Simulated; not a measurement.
**BO (quartet): correlated methods under varied settings at distance B1–O2 = 3.853 Å**

What do other methods and options give for BO (quartet) at this geometry, and how long do they take?

Computed with an electronic-structure code, Gaussian basis. Level: the settings change from run to run.

21 further runs of the same task are left out: 15 that didn't finish, 6 set aside as unsound or not needed.

### 1 The geometry

The geometry derives from a PBE0/def2-TZVP stationary point (not a proven minimum). One bond is set to the value named and the two fragments are kept rigid.

2 atoms, charge 0, spin multiplicity 4.

Atoms are counted from 1 here; the program's logs count them from 0.

No contacts short enough for the rule that draws bonds.

### 2 CASSCF(3,6)/def2-SVP

in.yaml

```yaml
crystal:
  periodic: [false, false, false]
  atoms:
    - {symbol: B, position_ang: [0.000000, 0.000000, 0.000000]}
    - {symbol: O, position_ang: [0.000000, 0.000000, 3.853000]}
basis:
  gaussian: {orbitals: def2-SVP}
magnetization: {spin_polarized: false, initial_magnetization: 3}
correlation: {active_space: {window: {electrons: 3, orbitals: 6}, states: [{multiplicity: 4, weights: [1, 1]}]}}
accuracy: high
```

Run with:

```bash
dft run in.yaml --threads 1 --pin off --events-out ev --progress --plain --max-ram 2393MiB
```

Output:

```text
Functional definition: HF
  name "HF"
  cite "Fock, Z. Phys. 61, 126 (1930) doi:10.1007/BF01340294"
  parent pbe
  exchange = exact_x
  correlation = 0
456 factors; integrals over basis functions are off by at most 3.7e-9 eV
mean field evaluation 1: about -2699.0418 eV, gradient 9.6e0 eV
mean field evaluation 2: about -2699.0420 eV, gradient 9.6e0 eV
mean field evaluation 4: about -2699.6873 eV, gradient 1.5e0 eV
mean field evaluation 8: about -2699.7101 eV, gradient 5.8e-4 eV
mean field evaluation 16: about -2699.7127 eV, gradient 2.4e-1 eV
mean field evaluation 32: about -2699.7350 eV, gradient 3.1e-4 eV
mean field evaluation 64: about -2699.7139 eV, gradient 1.7e-1 eV
mean field evaluation 96: about -2699.7098 eV, gradient 1.6e-5 eV
mean field evaluation 128: about -2699.7140 eV, gradient 7.9e-2 eV
mean field evaluation 160: about -2699.7346 eV, gradient 5.3e-2 eV
mean field evaluation 192: about -2699.7199 eV, gradient 2.0e-1 eV
mean field evaluation 224: about -2699.7101 eV, gradient 7.3e-3 eV
mean field evaluation 256: about -2699.7142 eV, gradient 2.4e-6 eV
mean field -2699.73503087 eV, -99.2134324385 hartree, gradient 2.5e-8 eV, S^2 3.750000; 21 other end points of the search recorded, 0 dependent functions left out
reference -2699.73503087 eV, -99.2134324385 hartree; 8, 5 occupied and 20, 23 virtual orbitals, 456 factors
state -2699.84610208 eV, -99.2175142299 hartree
state -2699.84610208 eV, -99.2175142299 hartree
Total energy: -2699.84610208 eV, -99.2175142299 hartree
```

Wall time 2.8 s (1 thread of Arm Neoverse V2, shared host).

From the report: 20 determinants; active occupations (of the averaged states) 1.00, 1.00, 0.50, 0.50, 0.00, 0.00.

### 3 MRCISD+Q(7,8)/6-31G

in.yaml

```yaml
crystal:
  periodic: [false, false, false]
  atoms:
    - {symbol: B, position_ang: [0.000000, 0.000000, 0.000000]}
    - {symbol: O, position_ang: [0.000000, 0.000000, 3.853000]}
basis:
  gaussian: {orbitals: 6-31G}
magnetization: {spin_polarized: false, initial_magnetization: 3}
correlation: {method: fic_mrcisd_q, electrons: all, active_space: {window: {electrons: 7, orbitals: 8}}}
```

Launched as before.

Output:

```text
Functional definition: HF
  name "HF"
  cite "Fock, Z. Phys. 61, 126 (1930) doi:10.1007/BF01340294"
  parent pbe
  exchange = exact_x
  correlation = 0
201 factors; integrals over basis functions are off by at most 4.2e-4 eV
mean field evaluation 1: about -2701.4347 eV, gradient 9.4e0 eV
mean field evaluation 2: about -2701.4348 eV, gradient 9.4e0 eV
mean field evaluation 4: about -2702.0039 eV, gradient 1.4e0 eV
mean field evaluation 8: about -2702.0216 eV, gradient 3.1e-4 eV
mean field evaluation 16: about -2702.0223 eV, gradient 1.2e-1 eV
mean field evaluation 32: about -2702.0400 eV, gradient 2.7e-6 eV
mean field evaluation 64: about -2702.0400 eV, gradient 7.6e-3 eV
mean field evaluation 96: about -2702.0270 eV, gradient 3.4e-3 eV
mean field evaluation 128: about -2702.0273 eV, gradient 8.2e-2 eV
mean field evaluation 160: about -2702.0331 eV, gradient 8.3e-2 eV
mean field evaluation 192: about -2702.0395 eV, gradient 1.6e-2 eV
mean field evaluation 224: about -2702.0252 eV, gradient 2.0e-6 eV
mean field evaluation 256: about -2702.0270 eV, gradient 2.8e-5 eV
mean field -2702.04003527 eV, -99.2981397877 hartree, gradient 9.7e-7 eV, S^2 3.750000; 21 other end points of the search recorded, 0 dependent functions left out
reference -2702.04003527 eV, -99.2981397877 hartree; 8, 5 occupied and 10, 13 virtual orbitals, 201 factors
state -2703.29724218 eV, -99.3443412895 hartree
contracted CI cycle   1: correlation 0.00000000 eV, 0.0000000000 hartree, residual 1.23e1 eV
contracted CI cycle   2: correlation -1.50200408 eV, -0.0551976318 hartree, residual 2.14e0 eV
contracted CI cycle   3: correlation -1.56013577 eV, -0.0573339322 hartree, residual 4.60e-1 eV
contracted CI cycle   4: correlation -1.56224823 eV, -0.0574115634 hartree, residual 9.57e-2 eV
contracted CI cycle   5: correlation -1.56232647 eV, -0.0574144389 hartree, residual 1.88e-2 eV
contracted CI cycle   6: correlation -1.56233047 eV, -0.0574145857 hartree, residual 5.01e-3 eV
contracted CI cycle   7: correlation -1.56233069 eV, -0.0574145940 hartree, residual 1.38e-3 eV
state -2703.29724218 eV, -99.3443412895 hartree; corrected -2704.89297934 eV, -99.4029835486 hartree
state -2703.05593601 eV, -99.3354734513 hartree
contracted CI cycle   1: correlation 0.00000000 eV, 0.0000000000 hartree, residual 1.32e1 eV
contracted CI cycle   2: correlation -1.73162288 eV, -0.0636359672 hartree, residual 2.41e0 eV
contracted CI cycle   3: correlation -1.79095049 eV, -0.0658162166 hartree, residual 5.61e-1 eV
contracted CI cycle   4: correlation -1.79368478 eV, -0.0659167000 hartree, residual 1.26e-1 eV
contracted CI cycle   5: correlation -1.79384433 eV, -0.0659225633 hartree, residual 3.49e-2 eV
contracted CI cycle   6: correlation -1.79386027 eV, -0.0659231491 hartree, residual 1.08e-2 eV
contracted CI cycle   7: correlation -1.79386101 eV, -0.0659231762 hartree, residual 2.40e-3 eV
contracted CI cycle   8: correlation -1.79386107 eV, -0.0659231782 hartree, residual 1.04e-3 eV
state -2703.05593601 eV, -99.3354734513 hartree; corrected -2704.89161626 eV, -99.4029334562 hartree
state -2703.29724218 eV, -99.3443412895 hartree; corrected -2704.89297934 eV, -99.4029835486 hartree
Total energy: -2704.89297934 eV, -99.4029835486 hartree
```

Wall time 19 s (1 thread of Arm Neoverse V2, shared host).

From the report: 392 determinants; active occupations 1.99, 1.89, 1.00, 1.00, 1.00, 0.06, 0.05, 0.01.

### 4 MRCISD+Q(relaxed)(7,8)/6-31G

in.yaml

```yaml
crystal:
  periodic: [false, false, false]
  atoms:
    - {symbol: B, position_ang: [0.000000, 0.000000, 0.000000]}
    - {symbol: O, position_ang: [0.000000, 0.000000, 3.853000]}
basis:
  gaussian: {orbitals: 6-31G, point_charges: [{charge: -0.50, position_ang: [4.069, -0.169, 0.679]}]}
magnetization: {spin_polarized: false, initial_magnetization: 3}
correlation: {method: fic_mrcisd_q_relaxed, electrons: outside_noble_gas, active_space: {window: {electrons: 7, orbitals: 8}}}
accuracy: high
```

Launched as before.

Output:

```text
Functional definition: HF
  name "HF"
  cite "Fock, Z. Phys. 61, 126 (1930) doi:10.1007/BF01340294"
  parent pbe
  exchange = exact_x
  correlation = 0
326 factors; integrals over basis functions are off by at most 3.4e-9 eV
mean field evaluation 1: about -2701.4960 eV, gradient 9.4e0 eV
mean field evaluation 2: about -2701.4961 eV, gradient 9.4e0 eV
mean field evaluation 4: about -2702.0590 eV, gradient 1.4e0 eV
mean field evaluation 8: about -2702.0850 eV, gradient 9.6e-2 eV
mean field evaluation 16: about -2702.0859 eV, gradient 6.3e-4 eV
mean field evaluation 32: about -2702.0837 eV, gradient 2.5e-2 eV
mean field evaluation 64: about -2702.0855 eV, gradient 1.6e-2 eV
mean field evaluation 96: about -2702.0776 eV, gradient 1.2e-7 eV
mean field evaluation 128: about -2702.0851 eV, gradient 2.7e-2 eV
mean field evaluation 160: about -2702.0853 eV, gradient 2.4e-2 eV
mean field evaluation 192: about -2702.0670 eV, gradient 3.1e-2 eV
mean field evaluation 224: about -2702.0840 eV, gradient 1.7e-2 eV
mean field -2702.08587108 eV, -99.2998242226 hartree, gradient 6.2e-8 eV, S^2 3.750000; 16 other end points of the search recorded, 0 dependent functions left out
reference -2702.08587108 eV, -99.2998242226 hartree; 8, 5 occupied and 10, 13 virtual orbitals, 326 factors
state -2703.33876829 eV, -99.3458673459 hartree
contracted CI cycle   1: correlation -0.00000000 eV, -0.0000000000 hartree, residual 1.11e1 eV
contracted CI cycle   2: correlation -1.45570029 eV, -0.0534959990 hartree, residual 1.99e0 eV
contracted CI cycle   3: correlation -1.51417924 eV, -0.0556450608 hartree, residual 4.97e-1 eV
contracted CI cycle   4: correlation -1.51766589 eV, -0.0557731928 hartree, residual 1.69e-1 eV
contracted CI cycle   5: correlation -1.51812595 eV, -0.0557900995 hartree, residual 4.99e-2 eV
contracted CI cycle   6: correlation -1.51816004 eV, -0.0557913524 hartree, residual 2.19e-2 eV
contracted CI cycle   7: correlation -1.51816840 eV, -0.0557916597 hartree, residual 1.17e-2 eV
contracted CI cycle   8: correlation -1.51817362 eV, -0.0557918515 hartree, residual 1.08e-2 eV
contracted CI cycle   9: correlation -1.51817972 eV, -0.0557920757 hartree, residual 1.23e-2 eV
contracted CI cycle  10: correlation -1.51818424 eV, -0.0557922417 hartree, residual 9.96e-3 eV
contracted CI cycle  11: correlation -1.51818660 eV, -0.0557923287 hartree, residual 6.68e-3 eV
contracted CI cycle  12: correlation -1.51818750 eV, -0.0557923614 hartree, residual 3.38e-3 eV
contracted CI cycle  13: correlation -1.51818767 eV, -0.0557923678 hartree, residual 1.48e-3 eV
contracted CI cycle  14: correlation -1.51818770 eV, -0.0557923690 hartree, residual 5.78e-4 eV
contracted CI cycle  15: correlation -1.51818771 eV, -0.0557923692 hartree, residual 2.72e-4 eV
contracted CI cycle  16: correlation -1.51818771 eV, -0.0557923692 hartree, residual 1.53e-4 eV
contracted CI cycle  17: correlation -1.51818771 eV, -0.0557923692 hartree, residual 1.09e-4 eV
contracted CI cycle  18: correlation -1.51818771 eV, -0.0557923692 hartree, residual 7.22e-5 eV
contracted CI cycle  19: correlation -1.51818771 eV, -0.0557923693 hartree, residual 5.57e-5 eV
contracted CI cycle  20: correlation -1.51818771 eV, -0.0557923693 hartree, residual 6.07e-5 eV
contracted CI cycle  21: correlation -1.51818771 eV, -0.0557923693 hartree, residual 5.61e-5 eV
contracted CI cycle  22: correlation -1.51818771 eV, -0.0557923693 hartree, residual 4.05e-5 eV
contracted CI cycle  23: correlation -1.51818771 eV, -0.0557923693 hartree, residual 2.14e-5 eV
state -2703.33876829 eV, -99.3458673459 hartree; corrected -2704.88951781 eV, -99.4028563396 hartree
state -2703.09861413 eV, -99.3370418432 hartree
contracted CI cycle   1: correlation -0.00000000 eV, -0.0000000000 hartree, residual 1.21e1 eV
contracted CI cycle   2: correlation -1.68549840 eV, -0.0619409237 hartree, residual 2.01e0 eV
contracted CI cycle   3: correlation -1.74359222 eV, -0.0640758322 hartree, residual 4.15e-1 eV
contracted CI cycle   4: correlation -1.74634429 eV, -0.0641769689 hartree, residual 1.28e-1 eV
contracted CI cycle   5: correlation -1.74663243 eV, -0.0641875580 hartree, residual 5.37e-2 eV
contracted CI cycle   6: correlation -1.74669027 eV, -0.0641896834 hartree, residual 1.80e-2 eV
contracted CI cycle   7: correlation -1.74669921 eV, -0.0641900118 hartree, residual 1.09e-2 eV
contracted CI cycle   8: correlation -1.74670433 eV, -0.0641902003 hartree, residual 7.91e-3 eV
contracted CI cycle   9: correlation -1.74670711 eV, -0.0641903022 hartree, residual 7.38e-3 eV
contracted CI cycle  10: correlation -1.74671007 eV, -0.0641904110 hartree, residual 7.11e-3 eV
contracted CI cycle  11: correlation -1.74671134 eV, -0.0641904577 hartree, residual 2.67e-3 eV
contracted CI cycle  12: correlation -1.74671146 eV, -0.0641904624 hartree, residual 1.04e-3 eV
contracted CI cycle  13: correlation -1.74671149 eV, -0.0641904634 hartree, residual 5.56e-4 eV
contracted CI cycle  14: correlation -1.74671151 eV, -0.0641904639 hartree, residual 5.74e-4 eV
contracted CI cycle  15: correlation -1.74671152 eV, -0.0641904646 hartree, residual 5.96e-4 eV
contracted CI cycle  16: correlation -1.74671154 eV, -0.0641904650 hartree, residual 4.04e-4 eV
contracted CI cycle  17: correlation -1.74671154 eV, -0.0641904653 hartree, residual 3.23e-4 eV
contracted CI cycle  18: correlation -1.74671155 eV, -0.0641904654 hartree, residual 2.19e-4 eV
contracted CI cycle  19: correlation -1.74671155 eV, -0.0641904655 hartree, residual 1.08e-4 eV
contracted CI cycle  20: correlation -1.74671155 eV, -0.0641904655 hartree, residual 5.89e-5 eV
contracted CI cycle  21: correlation -1.74671155 eV, -0.0641904655 hartree, residual 2.95e-5 eV
contracted CI cycle  22: correlation -1.74671155 eV, -0.0641904655 hartree, residual 1.62e-5 eV
contracted CI cycle  23: correlation -1.74671155 eV, -0.0641904655 hartree, residual 6.95e-6 eV
state -2703.09861413 eV, -99.3370418432 hartree; corrected -2704.88608845 eV, -99.4027303127 hartree
state -2703.33876829 eV, -99.3458673459 hartree; corrected -2704.88951781 eV, -99.4028563396 hartree
Total energy: -2704.88951781 eV, -99.4028563396 hartree
```

It took 11 s on 1 thread of Arm Neoverse V2, shared host; peak memory 0.26 GiB.

From the report: 1,568 determinants; active occupations 1.99, 1.89, 1.00, 1.00, 1.00, 0.06, 0.05, 0.01.

### 5 NEVPT4(SD)(3,8)/6-31G

in.yaml

```yaml
crystal:
  periodic: [false, false, false]
  atoms:
    - {symbol: B, position_ang: [0.000000, 0.000000, 0.000000]}
    - {symbol: O, position_ang: [0.000000, 0.000000, 3.853000]}
basis:
  gaussian: {orbitals: 6-31G, fitting: {mean_field: def2-universal-jkfit}}
magnetization: {spin_polarized: false, initial_magnetization: 3}
correlation: {method: fic_nevpt4_sd, electrons: outside_noble_gas, active_space: {window: {electrons: 3, orbitals: 8}}}
```

Launched as before.

Output:

```text
Functional definition: HF
  name "HF"
  cite "Fock, Z. Phys. 61, 126 (1930) doi:10.1007/BF01340294"
  parent pbe
  exchange = exact_x
  correlation = 0
152 factors; integrals over basis functions are off by at most 4.7e-3 eV
mean field evaluation 1: about -2701.4343 eV, gradient 9.4e0 eV
mean field evaluation 2: about -2701.9357 eV, gradient 4.6e0 eV
mean field evaluation 4: about -2702.0082 eV, gradient 1.0e0 eV
mean field evaluation 8: about -2702.0234 eV, gradient 1.7e-1 eV
mean field evaluation 16: about -2702.0395 eV, gradient 6.1e-2 eV
mean field evaluation 32: about -2702.0393 eV, gradient 4.0e-2 eV
mean field evaluation 64: about -2702.0353 eV, gradient 3.8e-2 eV
mean field evaluation 96: about -2702.0264 eV, gradient 3.7e-3 eV
mean field evaluation 128: about -2702.0264 eV, gradient 7.7e-7 eV
mean field -2702.03957243 eV, -99.2981227787 hartree, gradient 1.7e-6 eV, S^2 3.750000; 19 other end points of the search recorded, 0 dependent functions left out
reference -2702.03957243 eV, -99.2981227787 hartree; 8, 5 occupied and 10, 13 virtual orbitals, 152 factors
state -2702.15053515 eV, -99.3022005833 hartree
state -2702.15053515 eV, -99.3022005833 hartree; corrected -2704.58301457 eV, -99.3915925532 hartree
2 active orbitals were swapped for others, from the solution at -2702.15053519 eV, -99.3022005848 hartree to that at -2702.15053528 eV, -99.3022005883 hartree; typed "places" are swapped only where nearly empty or full, and so, without "given_window_search", are "orbital_numbers", "shells" and a window whose orbitals a file names under [Active]
the orbitals are reached from a further start. From the first start the search ends at -2702.15053491 eV, -99.3022005746 hartree
WARN: 3 active orbitals are nearly empty or full. The corrections depend on them more than the energy does, and are more stable in an active space without them
Total energy: -2704.58301457 eV, -99.3915925532 hartree
```

It took 7.5 s on 1 thread of Arm Neoverse V2, shared host.

From the report: 56 determinants; active occupations 1.00, 1.00, 1.00, 0.00, 0.00, 0.00, 0.00, 0.00. The report marks this result as in doubt.

[end of part 1 of 2]
